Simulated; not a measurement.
# AlC (quartet): inputs that go wrong

3 inputs are run for AlC (quartet) as typed; the log has to tell whether the result can be used and what must change.

The runs use an electronic-structure code, Gaussian basis; the settings change from run to run.

13 further runs of the same task are left out: 5 that didn't finish, 8 set aside as unsound or not needed.

## Step 1: What is computed

The geometry is a PBE0/def2-TZVP stationary point (not a proven minimum) of the parent state, kept for this charge and spin.

2 atoms, charge 0, spin multiplicity 4.

Atoms are counted from 1 here; the program's logs count them from 0.

Bond lengths: Al1–C2 1.956 Å.

## Step 2: Attempt 1

Input file in.yaml:

```yaml
crystal:
  periodic: [false, false, false]
  atoms:
    - {symbol: Al, position_ang: [0.000000, 0.000000, 0.000000]}
    - {symbol: C, position_ang: [0.000000, 0.000000, 1.955903]}
basis:
  gaussian: {orbitals: pcseg-2}
magnetization: {spin_polarized: false, initial_magnetization: 3}
correlation: {method: mp2, frozen_orbitals: {Al: 0}}
```

Started as:

```bash
dft run in.yaml --threads 1 --pin off --events-out ev --progress --plain --max-ram 2393MiB
```

The log of the run:

```text
Functional definition: HF
  name "HF"
  cite "Fock, Z. Phys. 61, 126 (1930) doi:10.1007/BF01340294"
  parent pbe
  exchange = exact_x
  correlation = 0
Error: "frozen_orbitals" has no count for C
```

Wall time 0.03 s (1 thread of Arm Neoverse V2, shared host).

Diagnosis: The run was refused. The frozen-orbital counts are incomplete or too large. Fix: leave frozen_orbitals out, or give each element a count that its core has.

## Step 3: Attempt 2

Input file in.yaml:

```yaml
crystal:
  periodic: [false, false, false]
  atoms:
    - {symbol: Al, position_ang: [0.000000, 0.000000, 0.000000]}
    - {symbol: C, position_ang: [0.000000, 0.000000, 1.955903]}
basis:
  gaussian: {orbitals: 6-31G}
magnetization: {spin_polarized: false, initial_magnetization: 3}
correlation: {method: sc_nevpt2, electrons: all, active_space: {window: {electrons: 40, orbitals: 30}}}
scf: {omitted_lower_state_checks: [cluster_reference]}
```

Launched as before.

The log of the run:

```text
Functional definition: HF
  name "HF"
  cite "Fock, Z. Phys. 61, 126 (1930) doi:10.1007/BF01340294"
  parent pbe
  exchange = exact_x
  correlation = 0
these checks for a lower state are left out or cut short: cluster_reference
265 factors; integrals over basis functions are off by at most 1.1e-4 eV
mean field evaluation 1: about -7607.3626 eV, gradient 6.7e0 eV
mean field evaluation 2: about -7607.3890 eV, gradient 6.7e0 eV
mean field evaluation 4: about -7608.3321 eV, gradient 3.0e0 eV
mean field evaluation 8: about -7608.6595 eV, gradient 8.9e-1 eV
mean field evaluation 16: about -7608.6807 eV, gradient 4.1e-6 eV
mean field evaluation 32: about -7605.2169 eV, gradient 3.6e-1 eV
mean field -7608.68070932 eV, -279.6138587183 hartree, gradient 4.1e-6 eV, S^2 3.750000; 2 other end points of the search recorded, 0 dependent functions left out
reference -7608.68070932 eV, -279.6138587183 hartree; 11, 8 occupied and 11, 14 virtual orbitals, 265 factors
Error: 40 electrons in 30 orbitals form no window around the highest filled level of the reference
```

Run time: 0.15 s. Hardware: 1 thread of Arm Neoverse V2, shared host.

Diagnosis: The run stopped with an error. The active window can't be built from these electrons and orbitals. Fix: choose counts that fit the spin, the electrons and the basis.

## Step 4: Attempt 3

Input file in.yaml:

```yaml
crystal:
  periodic: [false, false, false]
  atoms:
    - {symbol: Al, position_ang: [0.000000, 0.000000, 0.000000]}
    - {symbol: C, position_ang: [0.000000, 0.000000, 1.955903]}
basis:
  gaussian: {orbitals: aug-cc-pVDZ}
magnetization: {spin_polarized: false, initial_magnetization: 3}
correlation: {method: sc_nevpt2, electrons: all, active_space: {window: {electrons: 5, orbitals: 5}, places: [1, 2]}}
accuracy: high
```

The command is unchanged.

The log of the run:

```text
Error: invalid value for `correlation.active_space`: name one of window, places and ras
```

Run time: 0.03 s. Hardware: 1 thread of Arm Neoverse V2, shared host.

What is wrong: The run was refused. The active space is defined twice. To mend it, keep one definition.

## Step 5: How the runs ended

```csv
attempt,level,ended,cause,time
1,MP2 on ROHF/pcseg-2,refused,the frozen-orbital counts are incomplete or too large,0.03 s
2,"NEVPT2(40,30)/6-31G",stopped by an error,the active window can't be built from these electrons and orbitals,0.15 s
3,"NEVPT2(5,5)/aug-cc-pVDZ",refused,the active space is defined twice,0.03 s
```

2 refused, 1 stopped by an error.
